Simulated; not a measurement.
**MgBH₂ (doublet): correlated methods under varied settings at scale of all distances = 1.493**

What do other methods and options give for MgBH₂ (doublet) at this geometry, and how long do they take?

Computed with an electronic-structure code, Gaussian basis. Level: the settings change from run to run.

7 further runs of the same task are left out: 6 that didn't finish, 1 set aside as unsound or not needed. Runs told in other sessions of the task aren't counted.

### Step 1. The geometry

The geometry derives from a PBE0/def2-TZVP stationary point (not a proven minimum). All distances are scaled together.

4 atoms, charge 0, spin multiplicity 2.

Atoms are counted from 1 here; the program's logs count them from 0.

No contacts short enough for the rule that draws bonds.

### Step 2. HF (UHF)/6-31G

Contents of in.yaml:

```yaml
crystal:
  periodic: [false, false, false]
  atoms:
    - {symbol: B, position_ang: [0.000000, 0.000000, 1.829463]}
    - {symbol: Mg, position_ang: [0.000000, 0.000000, -1.449997]}
    - {symbol: H, position_ang: [0.000000, 0.000000, 3.613404]}
    - {symbol: H, position_ang: [0.000000, 0.000000, -3.992870]}
basis:
  gaussian: {orbitals: 6-31G, point_charges: [{charge: 1.00, position_ang: [4.389, 0.357, 0.966]}]}
magnetization: {spin_polarized: true, initial_magnetization: 1}
hamiltonian: {xc: hf}
accuracy: high
output: {orbitals: {seedname: orbitals}}
```

Launch:

```console
$ dft run in.yaml --threads 1 --pin off --events-out ev --progress --plain --max-ram 2393MiB
```

The log of the run:

```text
Functional definition: HF
  name "HF"
  cite "Fock, Z. Phys. 61, 126 (1930) doi:10.1007/BF01340294"
  parent pbe
  exchange = exact_x
  correlation = 0
569 factors; integrals over basis functions are off by at most 3.6e-9 eV
mean field evaluation 1: about -6124.7517 eV, gradient 8.9e0 eV
mean field evaluation 2: about -6124.7578 eV, gradient 8.9e0 eV
mean field evaluation 4: about -6126.5780 eV, gradient 1.9e0 eV
mean field evaluation 8: about -6126.7686 eV, gradient 2.6e-1 eV
mean field evaluation 16: about -6126.8676 eV, gradient 2.1e-1 eV
mean field evaluation 32: about -6126.5372 eV, gradient 2.0e0 eV
mean field evaluation 64: about -6126.8723 eV, gradient 5.3e-2 eV
mean field evaluation 96: about -6126.7403 eV, gradient 8.0e-1 eV
mean field evaluation 128: about -6126.8090 eV, gradient 1.9e-1 eV
mean field evaluation 160: about -6126.8235 eV, gradient 1.7e-1 eV
mean field evaluation 192: about -6118.5128 eV, gradient 9.2e0 eV
mean field evaluation 224: about -6125.7748 eV, gradient 2.1e-1 eV
mean field evaluation 256: about -6126.7797 eV, gradient 1.7e-1 eV
mean field -6126.87384833 eV, -225.1584609820 hartree, gradient 1.6e-8 eV, S^2 1.310159; 5 other end points of the search recorded, 0 dependent functions left out
reference -6126.87384833 eV, -225.1584609820 hartree; 10, 9 occupied and 16, 17 virtual orbitals, 569 factors
Total energy: -6126.87384833 eV, -225.1584609820 hartree
```

Run time: 0.45 s. Hardware: 1 thread of AMD EPYC 9B14, shared host.

From the report: ⟨S²⟩ of the determinant 1.310 (pure doublet: 0.75). The determinant of HF (⟨S²⟩ 1.31) is far from a pure spin state, so its energy mixes those of several spin states; that is harmless only where they are near-degenerate.

### Step 3. CASSCF(15,8)/6-31G

Contents of in.yaml:

```yaml
crystal:
  periodic: [false, false, false]
  atoms:
    - {symbol: B, position_ang: [0.000000, 0.000000, 1.829463]}
    - {symbol: Mg, position_ang: [0.000000, 0.000000, -1.449997]}
    - {symbol: H, position_ang: [0.000000, 0.000000, 3.613404]}
    - {symbol: H, position_ang: [0.000000, 0.000000, -3.992870]}
basis:
  gaussian: {orbitals: 6-31G, point_charges: [{charge: 1.00, position_ang: [4.090, 0.162, -0.999]}]}
magnetization: {spin_polarized: false, initial_magnetization: 1}
correlation: {active_space: {window: {electrons: 15, orbitals: 8}, states: [{multiplicity: 2, weights: [1, 1, 1, 1]}]}}
scf: {lower_state_search: off}
```

Same command.

The log of the run (excerpt; [...] marks lines left out):

```text
Functional definition: HF
  name "HF"
  cite "Fock, Z. Phys. 61, 126 (1930) doi:10.1007/BF01340294"
  parent pbe
[...]
545 factors; integrals over basis functions are off by at most 1.8e-7 eV
[...]
mean field -6126.86453378 eV, -225.1581186783 hartree, gradient 2.3e-6 eV, S^2 0.750000; 0 other end points of the search recorded, 0 dependent functions left out
reference -6126.86453378 eV, -225.1581186783 hartree; 10, 9 occupied and 16, 17 virtual orbitals, 545 factors
state -6126.09614687 eV, -225.1298809805 hartree
state -6122.96484626 eV, -225.0148078056 hartree
state -6121.74630278 eV, -224.9700271585 hartree
state -6116.31196020 eV, -224.7703187523 hartree
Total energy: -6121.77981403 eV, -224.9712586742 hartree
Checks for a lower state left out: stability, starts, cluster_reference, orbital_swaps, neighbouring_geometries, increment
```

It took 0.24 s on 1 thread of AMD EPYC 9B14, shared host.

From the report: 8 determinants; active occupations (of the averaged states) 2.00, 2.00, 2.00, 2.00, 1.75, 1.75, 1.75, 1.75.

### Step 4. CCSDT(Q) on UHF/6-31G

Contents of in.yaml:

```yaml
crystal:
  periodic: [false, false, false]
  atoms:
    - {symbol: B, position_ang: [0.000000, 0.000000, 1.829463]}
    - {symbol: Mg, position_ang: [0.000000, 0.000000, -1.449997]}
    - {symbol: H, position_ang: [0.000000, 0.000000, 3.613404]}
    - {symbol: H, position_ang: [0.000000, 0.000000, -3.992870]}
basis:
  gaussian: {orbitals: 6-31G}
magnetization: {spin_polarized: true, initial_magnetization: 1}
correlation: {method: ccsdt_q, electrons: all}
```

Launched as before.

The log of the run (excerpt; [...] marks lines left out):

```text
Functional definition: HF
  name "HF"
  cite "Fock, Z. Phys. 61, 126 (1930) doi:10.1007/BF01340294"
  parent pbe
[...]
545 factors; integrals over basis functions are off by at most 1.8e-7 eV
[...]
mean field -6126.87597921 eV, -225.1585392904 hartree, gradient 8.0e-6 eV, S^2 1.189212; 19 other end points of the search recorded, 0 dependent functions left out
determinant -6126.87597921 eV, -225.1585392904 hartree, with singles and doubles -6129.81181734 eV, -225.2664293517 hartree
determinant -6126.59580043 eV, -225.1482429101 hartree, with singles and doubles -6128.98688271 eV, -225.2361135630 hartree
determinant -6126.30714833 eV, -225.1376351411 hartree, with singles and doubles -6128.75362901 eV, -225.2275416477 hartree
determinant -6125.61344504 eV, -225.1121420152 hartree, with singles and doubles -6127.96059860 eV, -225.1983983178 hartree
determinant -6123.96617688 eV, -225.0516060269 hartree, with singles and doubles -6127.56059801 eV, -225.1836985672 hartree
determinant -6123.69449505 eV, -225.0416219040 hartree, with singles and doubles -6127.05949907 eV, -225.1652835208 hartree
determinant -6126.83798197 eV, -225.1571429174 hartree, with singles and doubles -6129.86351079 eV, -225.2683290510 hartree
reference -6126.87597921 eV, -225.1585392904 hartree; 10, 9 occupied and 16, 17 virtual orbitals, 545 factors
second order -1.58731887 eV of doubles, -0.00000000 eV of singles
cycle   1  -2.14577026 eV  change   -5.6e-1 eV  update   1.1e-1
[...]
cycle  43  -3.05900097 eV  change   -5.6e-7 eV  update   7.2e-7
perturbative correction -0.00269640 eV, -0.0000990910 hartree
Total energy: -6129.93767659 eV, -225.2710545936 hartree
```

Wall time 19 s (1 thread of AMD EPYC 9B14, shared host); peak memory 0.39 GiB.

From the report: ⟨S²⟩ of the determinant 1.189 (pure doublet: 0.75); correlation -3.0617 eV; T1 0.063; largest double amplitude 0.10.

### Step 5. CCSDT(Q)/B/6-31G

in.yaml, as its differences from that of step 4:

```diff
@@ -10,2 +10,4 @@
 magnetization: {spin_polarized: true, initial_magnetization: 1}
-correlation: {method: ccsdt_q, electrons: all}
+hamiltonian: {xc: {name: r2SCAN}}
+correlation: {method: ccsdt_q_b, electrons: all}
+accuracy: high
```

Launched as before.

The log of the run (excerpt; [...] marks lines left out):

```text
Functional definition: r2SCAN
  name "r2SCAN"
  cite "Furness, Kaplan, Ning, Perdew & Sun, J. Phys. Chem. Lett. 11, 8208 (2020) doi:10.1021/acs.jpclett.0c02405"
  cite "Furness, Kaplan, Ning, Perdew & Sun, J. Phys. Chem. Lett. 11, 9248 (2020) doi:10.1021/acs.jpclett.0c03077"
  parent r2scan
[...]
569 factors; integrals over basis functions are off by at most 3.6e-9 eV
[...]
mean field -6143.18599922 eV, -225.7579214702 hartree, gradient 3.1e-8 eV, S^2 0.974145; 11 other end points of the search recorded, 0 dependent functions left out
reference -6126.42781857 eV, -225.1420696904 hartree; 10, 9 occupied and 16, 17 virtual orbitals, 569 factors
second order -1.94268243 eV of doubles, -0.24163932 eV of singles
cycle   1  -2.70204827 eV  change   -5.2e-1 eV  update   1.0e-1
[...]
cycle  53  -3.50725393 eV  change  -9.3e-10 eV  update   2.1e-9
perturbative correction -0.00370918 eV, -0.0001363099 hartree
Total energy: -6129.93878168 eV, -225.2710952048 hartree
```

Wall time 55 s (1 thread of AMD EPYC 9B14, shared host); peak memory 0.68 GiB.

From the report: ⟨S²⟩ of the determinant 0.974 (pure doublet: 0.75); correlation -3.5110 eV; T1 0.077; largest double amplitude 0.11. The orbitals are Kohn-Sham ones, so correlation energy and T1 don't compare with those on Hartree-Fock orbitals.

### Step 6. CCSDT(Q)/B on ROHF/cc-pVDZ

in.yaml, as its differences from that of step 5:

```diff
@@ -8,6 +8,6 @@
 basis:
-  gaussian: {orbitals: 6-31G}
-magnetization: {spin_polarized: true, initial_magnetization: 1}
-hamiltonian: {xc: {name: r2SCAN}}
-correlation: {method: ccsdt_q_b, electrons: all}
+  gaussian: {orbitals: cc-pVDZ}
+magnetization: {spin_polarized: false, initial_magnetization: 1}
+correlation: {method: ccsdt_q_b, electrons: outside_noble_gas}
 accuracy: high
+output: {forces: true}
```

Same command.

The log of the run (excerpt; [...] marks lines left out):

```text
Functional definition: HF
  name "HF"
  cite "Fock, Z. Phys. 61, 126 (1930) doi:10.1007/BF01340294"
  parent pbe
[...]
821 factors; integrals over basis functions are off by at most 7.6e-9 eV
[...]
mean field -6127.17549341 eV, -225.1695462341 hartree, gradient 2.2e-8 eV, S^2 0.750000; 16 other end points of the search recorded, 0 dependent functions left out
[...]
determinant -6127.17549341 eV, -225.1695462341 hartree, with singles and doubles -6131.17415287 eV, -225.3164942589 hartree
determinant -6127.06351604 eV, -225.1654311416 hartree, with singles and doubles -6131.14976042 eV, -225.3155978527 hartree
determinant -6127.05643896 eV, -225.1651710638 hartree, with singles and doubles -6131.16381184 eV, -225.3161142329 hartree
determinant -6126.29988930 eV, -225.1373683767 hartree, with singles and doubles -6130.50343649 eV, -225.2918458867 hartree
[...]
6 core orbitals not correlated: weight in the atoms' cores, before any rotation towards them, 1.000 or more for the frozen orbitals, at most 0.000 for the correlated occupied ones
reference -6127.06351604 eV, -225.1654311416 hartree; 4, 3 occupied and 32, 33 virtual orbitals, 821 factors
second order -2.64483127 eV of doubles, -0.07099565 eV of singles
cycle   1  -3.44253859 eV  change   -7.2e-1 eV  update   1.1e-1
[...]
cycle  37  -4.24064419 eV  change   6.0e-11 eV  update  5.2e-10
perturbative correction -0.00376979 eV, -0.0001385371 hartree
[...]
Total energy: -6131.30793002 eV, -225.3214104784 hartree
Atom 0 at     0.000000     0.000000     1.829463 Å, force     0.000000     0.000000     2.989499 eV/Å
Atom 1 at     0.000000     0.000000    -1.449997 Å, force    -0.000000     0.000000    -1.161729 eV/Å
Atom 2 at     0.000000     0.000000     3.613404 Å, force    -0.000000     0.000000    -2.777951 eV/Å
Atom 3 at     0.000000     0.000000    -3.992870 Å, force     0.000000    -0.000000     0.950181 eV/Å
Dipole moment:     0.000000    -0.000000     0.580445 e Å
```

Wall time 86 s (1 thread of AMD EPYC 9B14, shared host); peak memory 1.5 GiB.

From the report: correlation -4.2444 eV; T1 0.082; largest double amplitude 0.12.

### Step 7. The runs in one table

```
                                                             level         correlated  functions  energy (eV)    time
                            HF (UHF)/6-31G (beside a point charge)                            26   -6126.8738  0.45 s
CASSCF(15,8)/6-31G (mean of several states, beside a point charge)                            26   -6121.7798  0.24 s
                                             CCSDT(Q) on UHF/6-31G                all         26   -6129.9377    19 s
                             CCSDT(Q)/B/6-31G (on r2SCAN orbitals)                all         26   -6129.9388    55 s
                                        CCSDT(Q)/B on ROHF/cc-pVDZ  outside noble gas         42   -6131.3079    86 s
```

### Step 8. Results

```
quantity                                                                       value
    runs                                                                           5
quickest  CASSCF(15,8)/6-31G (mean of several states, beside a point charge), 0.24 s
 slowest                                            CCSDT(Q)/B on ROHF/cc-pVDZ, 86 s
```

Total energies in different bases, with other cores or another treatment of relativity can't be set against each other. CCSDT(Q)/B on ROHF/cc-pVDZ took 359 times as long as CASSCF(15,8)/6-31G (mean of several states, beside a point charge); the jobs differ in more than the method.
